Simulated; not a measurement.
**AlN (triplet): one geometry, many settings at distance Al1–N2 = 2.917 Å**

Aim: run AlN (triplet) at one geometry under a spread of methods and options, and see what each costs and gives.

Computed with an electronic-structure code, Gaussian basis. Level: the settings change from run to run.

19 further runs of the same task are left out: 2 for a known fault of the program, 11 that didn't finish, 6 set aside as unsound or not needed.

## (1) What is computed

The geometry derives from a PBE0/def2-TZVP stationary point (not a proven minimum). One bond is set to the value named and the two fragments are kept rigid.

2 atoms, charge 0, spin multiplicity 3.

Atoms are counted from 1 here; the program's logs count them from 0.

No contacts short enough for the rule that draws bonds.

## (2) CCSDT/6-31++G**

Contents of in.yaml:

```yaml
crystal:
  periodic: [false, false, false]
  atoms:
    - {symbol: Al, position_ang: [0.000000, 0.000000, 0.000000]}
    - {symbol: N, position_ang: [0.000000, 0.000000, 2.917000]}
basis:
  gaussian: {orbitals: "6-31++G**"}
magnetization: {spin_polarized: true, initial_magnetization: 2}
hamiltonian: {xc: {name: B3LYP}}
correlation: {method: ccsdt, electrons: outside_noble_gas}
scf: {omitted_lower_state_checks: [cluster_reference]}
```

Run with:

```
$ dft run in.yaml --threads 1 --pin off --events-out ev --progress --plain --max-ram 2393MiB
```

Output (excerpt; [...] marks lines left out):

```text
Functional definition: B3LYP
  name "B3LYP"
  cite "Stephens, Devlin, Chabalowski & Frisch, J. Phys. Chem. 98, 11623 (1994) doi:10.1021/j100096a001"
  cite "Becke, Phys. Rev. A 38, 3098 (1988) doi:10.1103/PhysRevA.38.3098"
  cite "Lee, Yang & Parr, Phys. Rev. B 37, 785 (1988) doi:10.1103/PhysRevB.37.785"
  cite "Vosko, Wilk & Nusair, Can. J. Phys. 58, 1200 (1980) doi:10.1139/p80-159"
[...]
635 factors; integrals over basis functions are off by at most 2.5e-7 eV
[...]
mean field -8081.65098985 eV, -296.9951959372 hartree, gradient 4.6e-7 eV, S^2 2.229489; 8 other end points of the search recorded, 0 dependent functions left out
6 core orbitals not correlated: weight in the atoms' cores, before any rotation towards them, 1.000 or more for the frozen orbitals, at most 0.000 for the correlated occupied ones
reference -8060.22375042 eV, -296.2077594122 hartree; 5, 3 occupied and 31, 33 virtual orbitals, 635 factors
second order -4.04996340 eV of doubles, -0.26451514 eV of singles
cycle   1  -4.64448657 eV  change   -3.2e-1 eV  update   9.5e-2
[...]
cycle  32  -5.20861726 eV  change   -2.8e-7 eV  update   2.8e-7
Total energy: -8065.43236768 eV, -296.3991725658 hartree
Checks for a lower state left out: cluster_reference
```

It took 12 s on 1 thread of Arm Neoverse V1, shared host.

From the report: ⟨S²⟩ of the determinant 2.229 (pure triplet: 2.00); correlation -5.2086 eV; T1 0.023; largest double amplitude 0.09. The orbitals are Kohn-Sham ones, so correlation energy and T1 don't compare with those on Hartree-Fock orbitals.

## (3) MRCISD+Q(2,4)/6-31G*

Contents of in.yaml:

```yaml
crystal:
  periodic: [false, false, false]
  atoms:
    - {symbol: Al, position_ang: [0.000000, 0.000000, 0.000000]}
    - {symbol: N, position_ang: [0.000000, 0.000000, 2.917000]}
basis:
  gaussian: {orbitals: "6-31G*", point_charges: [{charge: -1.00, position_ang: [2.534, -0.927, 0.728]}]}
magnetization: {spin_polarized: false, initial_magnetization: 2}
hamiltonian: {pseudopotentials: {relativity: scalar}}
correlation: {method: fic_mrcisd_q, electrons: outside_noble_gas, active_space: {window: {electrons: 2, orbitals: 4}}}
```

The command is unchanged.

Output (excerpt; [...] marks lines left out):

```text
Functional definition: HF
  name "HF"
  cite "Fock, Z. Phys. 61, 126 (1930) doi:10.1007/BF01340294"
  parent pbe
[...]
300 factors; integrals over basis functions are off by at most 5.2e-4 eV
[...]
mean field -8072.52714847 eV, -296.6599009507 hartree, gradient 3.1e-6 eV, S^2 2.000000; 10 other end points of the search recorded, 0 dependent functions left out
reference -8072.52714847 eV, -296.6599009507 hartree; 11, 9 occupied and 23, 25 virtual orbitals, 300 factors
state -8072.65050788 eV, -296.6644343255 hartree
contracted CI cycle   1: correlation 0.00000000 eV, 0.0000000000 hartree, residual 1.74e1 eV
contracted CI cycle   2: correlation -4.23975958 eV, -0.1558082907 hartree, residual 3.14e0 eV
contracted CI cycle   3: correlation -4.47971095 eV, -0.1646263411 hartree, residual 1.34e0 eV
contracted CI cycle   4: correlation -4.52609765 eV, -0.1663310209 hartree, residual 5.38e-1 eV
contracted CI cycle   5: correlation -4.53412065 eV, -0.1666258605 hartree, residual 2.13e-1 eV
contracted CI cycle   6: correlation -4.53525341 eV, -0.1666674886 hartree, residual 8.61e-2 eV
contracted CI cycle   7: correlation -4.53542075 eV, -0.1666736384 hartree, residual 3.23e-2 eV
contracted CI cycle   8: correlation -4.53544897 eV, -0.1666746755 hartree, residual 1.42e-2 eV
contracted CI cycle   9: correlation -4.53545556 eV, -0.1666749175 hartree, residual 7.86e-3 eV
contracted CI cycle  10: correlation -4.53545740 eV, -0.1666749853 hartree, residual 3.71e-3 eV
contracted CI cycle  11: correlation -4.53545777 eV, -0.1666749989 hartree, residual 1.52e-3 eV
contracted CI cycle  12: correlation -4.53545783 eV, -0.1666750009 hartree, residual 6.07e-4 eV
state -8072.65050788 eV, -296.6644343255 hartree; corrected -8077.83498529 eV, -296.8549603563 hartree
Total energy: -8077.83498529 eV, -296.8549603563 hartree
Relativity: scalar
```

Wall time 0.99 s (1 thread of Arm Neoverse V1, shared host).

From the report: 16 determinants; active occupations 1.00, 1.00, 0.00, 0.00.

## (4) CCSDT(Q)/6-31G

Contents of in.yaml:

```yaml
crystal:
  periodic: [false, false, false]
  atoms:
    - {symbol: Al, position_ang: [0.000000, 0.000000, 0.000000]}
    - {symbol: N, position_ang: [0.000000, 0.000000, 2.917000]}
basis:
  gaussian: {orbitals: 6-31G}
magnetization: {spin_polarized: true, initial_magnetization: 2}
hamiltonian: {xc: {name: B3LYP}, pseudopotentials: {relativity: none}}
correlation: {method: ccsdt_q, electrons: outside_noble_gas}
output: {forces: true}
```

Launched as before.

Output (excerpt; [...] marks lines left out):

```text
Functional definition: B3LYP
  name "B3LYP"
  cite "Stephens, Devlin, Chabalowski & Frisch, J. Phys. Chem. 98, 11623 (1994) doi:10.1021/j100096a001"
  cite "Becke, Phys. Rev. A 38, 3098 (1988) doi:10.1103/PhysRevA.38.3098"
  cite "Lee, Yang & Parr, Phys. Rev. B 37, 785 (1988) doi:10.1103/PhysRevB.37.785"
  cite "Vosko, Wilk & Nusair, Can. J. Phys. 58, 1200 (1980) doi:10.1139/p80-159"
[...]
448 factors; integrals over basis functions are off by at most 3.3e-8 eV
[...]
mean field -8081.24800490 eV, -296.9803865135 hartree, gradient 1.7e-6 eV, S^2 2.298793; 5 other end points of the search recorded, 0 dependent functions left out
6 core orbitals not correlated: weight in the atoms' cores, before any rotation towards them, 1.000 or more for the frozen orbitals, at most 0.000 for the correlated occupied ones
reference -8060.12459985 eV, -296.2041156958 hartree; 5, 3 occupied and 11, 13 virtual orbitals, 448 factors
second order -2.17905204 eV of doubles, -0.26674907 eV of singles
cycle   1  -2.66362738 eV  change   -2.3e-1 eV  update   7.9e-2
[...]
cycle  33  -3.07933324 eV  change    1.2e-7 eV  update   1.3e-7
perturbative correction -0.00853094 eV, -0.0003135062 hartree
WARN: these amplitudes may be one of several solutions (largest doubles amplitude 0.18, level shift 0.20 eV)
[...]
Total energy: -8063.21246403 eV, -296.3175926112 hartree
Atom 0 at     0.000000     0.000000     0.000000 Å, force     0.000000    -0.000000     0.913127 eV/Å
Atom 1 at     0.000000     0.000000     2.917000 Å, force     0.000000     0.000000    -0.913127 eV/Å
Dipole moment:     0.000000     0.000000    -0.496787 e Å
```

It took 13 s on 1 thread of Arm Neoverse V1, shared host.

From the report: ⟨S²⟩ of the determinant 2.299 (pure triplet: 2.00); correlation -3.0879 eV; T1 0.023; largest double amplitude 0.18. The orbitals are Kohn-Sham ones, so correlation energy and T1 don't compare with those on Hartree-Fock orbitals. The report flags that the cluster equations may have other roots.

## (5) CCSDT(Q)/6-31G

Contents of in.yaml:

```yaml
crystal:
  periodic: [false, false, false]
  atoms:
    - {symbol: Al, position_ang: [0.000000, 0.000000, 0.000000]}
    - {symbol: N, position_ang: [0.000000, 0.000000, 2.917000]}
basis:
  gaussian: {orbitals: 6-31G}
magnetization: {spin_polarized: false, initial_magnetization: 2}
hamiltonian: {xc: {name: B3LYP}}
correlation: {method: ccsdt_q, electrons: all}
```

Launched as before.

Output (excerpt; [...] marks lines left out):

```text
Functional definition: B3LYP
  name "B3LYP"
  cite "Stephens, Devlin, Chabalowski & Frisch, J. Phys. Chem. 98, 11623 (1994) doi:10.1021/j100096a001"
  cite "Becke, Phys. Rev. A 38, 3098 (1988) doi:10.1103/PhysRevA.38.3098"
  cite "Lee, Yang & Parr, Phys. Rev. B 37, 785 (1988) doi:10.1103/PhysRevB.37.785"
  cite "Vosko, Wilk & Nusair, Can. J. Phys. 58, 1200 (1980) doi:10.1139/p80-159"
[...]
448 factors; integrals over basis functions are off by at most 3.3e-8 eV
[...]
mean field -8081.03002567 eV, -296.9723759245 hartree, gradient 1.1e-6 eV, S^2 2.000000; 4 other end points of the search recorded, 0 dependent functions left out
[...]
unrestricted determinant -8061.01059599 eV, -296.2366754533 hartree, S^2 2.9939
reference -8059.19246681 eV, -296.1698604384 hartree; 11, 9 occupied and 11, 13 virtual orbitals, 448 factors
second order -3.01521591 eV of doubles, -0.31746723 eV of singles
cycle   1  -3.40565562 eV  change   -7.8e-2 eV  update   1.5e-1
[...]
cycle  31  -4.16317831 eV  change    6.4e-7 eV  update   6.1e-7
perturbative correction -0.01501451 eV, -0.0005517730 hartree
Total energy: -8063.37065963 eV, -296.3234061923 hartree
```

It took 17 s on 1 thread of Arm Neoverse V1, shared host; peak memory 0.42 GiB.

From the report: correlation -4.1782 eV; T1 0.044; largest double amplitude 0.26. The orbitals are Kohn-Sham ones, so correlation energy and T1 don't compare with those on Hartree-Fock orbitals.

## (6) CCSDT(Q)/B on ROHF/6-31G

Edit in.yaml of step 5 so:

```diff
@@ -8,3 +8,3 @@
 magnetization: {spin_polarized: false, initial_magnetization: 2}
-hamiltonian: {xc: {name: B3LYP}}
-correlation: {method: ccsdt_q, electrons: all}
+correlation: {method: ccsdt_q_b, electrons: outside_noble_gas}
+output: {forces: true}
```

Same command.

Output (excerpt; [...] marks lines left out):

```text
Functional definition: HF
  name "HF"
  cite "Fock, Z. Phys. 61, 126 (1930) doi:10.1007/BF01340294"
  parent pbe
[...]
448 factors; integrals over basis functions are off by at most 3.3e-8 eV
[...]
mean field -8059.51452803 eV, -296.1816959701 hartree, gradient 1.6e-6 eV, S^2 2.000000; 16 other end points of the search recorded, 0 dependent functions left out
[...]
determinant -8059.51452803 eV, -296.1816959701 hartree, with singles and doubles -8063.11297069 eV, -296.3139362985 hartree
determinant -8058.44226721 eV, -296.1422911114 hartree, with singles and doubles -8062.54014974 eV, -296.2928855171 hartree
determinant -8057.14377612 eV, -296.0945724442 hartree, with singles and doubles -8059.63881186 eV, -296.1862633165 hartree
determinant -8057.08011724 eV, -296.0922330236 hartree, with singles and doubles -8059.62909017 eV, -296.1859060510 hartree
[...]
determinant -8059.51452803 eV, -296.1816959701 hartree, with singles and doubles -8063.12719644 eV, -296.3144590854 hartree
unrestricted determinant -8061.01059600 eV, -296.2366754539 hartree, S^2 2.9939
6 core orbitals not correlated: weight in the atoms' cores, before any rotation towards them, 1.000 or more for the frozen orbitals, at most 0.000 for the correlated occupied ones
reference -8059.51452803 eV, -296.1816959701 hartree; 5, 3 occupied and 11, 13 virtual orbitals, 448 factors
second order -2.52128559 eV of doubles, -0.05222970 eV of singles
cycle   1  -2.99735210 eV  change   -4.2e-1 eV  update   1.3e-1
[...]
cycle  33  -3.73310589 eV  change   -3.4e-8 eV  update   2.3e-7
perturbative correction -0.01150097 eV, -0.0004226528 hartree
[...]
Total energy: -8063.25913489 eV, -296.3193077340 hartree
Atom 0 at     0.000000     0.000000     0.000000 Å, force     0.000000     0.000000     0.913377 eV/Å
Atom 1 at     0.000000     0.000000     2.917000 Å, force    -0.000000    -0.000000    -0.913377 eV/Å
Dipole moment:    -0.000000     0.000000    -0.494720 e Å
```

Wall time 13 s (1 thread of Arm Neoverse V1, shared host).

From the report: correlation -3.7446 eV; T1 0.081; largest double amplitude 0.26.

## (7) All runs side by side

Where basis and cores are those of an earlier FCI/6-31G run (-8063.2595 eV), and the state is the same kind, the miss against it is given. † marks a result that the program doubts.

```
                                                       level         correlated  functions  energy (eV)  from FCI (meV)    time
                         CCSDT/6-31++G** (on B3LYP orbitals)  outside noble gas         42   -8065.4324                    12 s
MRCISD+Q(2,4)/6-31G* (beside a point charge, relativity set)  outside noble gas         34   -8077.8350                  0.99 s
                        CCSDT(Q)/6-31G (on B3LYP orbitals) †  outside noble gas         22   -8063.2125                    13 s
                          CCSDT(Q)/6-31G (on B3LYP orbitals)                all         22   -8063.3707                    17 s
                                    CCSDT(Q)/B on ROHF/6-31G  outside noble gas         22   -8063.2591             0.3    13 s
```

## (8) Summary of results

| quantity | value |
| --- | --- |
| runs | 5 |
| quickest | MRCISD+Q(2,4)/6-31G* (beside a point charge, relativity set), 0.99 s |
| slowest | CCSDT(Q)/6-31G (on B3LYP orbitals), 17 s |

What this shows: Total energies in different bases, with other cores or another treatment of relativity can't be set against each other. CCSDT(Q)/6-31G (on B3LYP orbitals) took 17 times as long as MRCISD+Q(2,4)/6-31G* (beside a point charge, relativity set); the jobs differ in more than the method.
